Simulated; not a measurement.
For zinc-blende CdS (metastable phase), PBE-D4 (PAW) gives:

```
Property                       Result
---------------------  --------------
lattice constant a            5.853 Å
enthalpy of formation  -0.655 eV/atom
```

What does r²SCAN (plane waves, PAW) give for the same quantities?


- lattice constant a: 5.878 Å (rises by 0.4 %)
- formation enthalpy: -0.807 eV/atom (moves by -0.152 eV/atom)

For comparison: lattice constant a 5.832 Å (measured, room temperature, no zero-point or thermal correction, our sources range from 5.818 to 5.832; as tabulated in arXiv:1206.3780).

Changes are worked out from the printed values.

Unless a cell is named, each level is at its own relaxed cell (PBE-D4 25.06, r²SCAN 25.38 Å³/atom).

The program's density-functional and Hartree–Fock values are scalar-relativistic unless marked +SOC, with PAW data made under PBE.
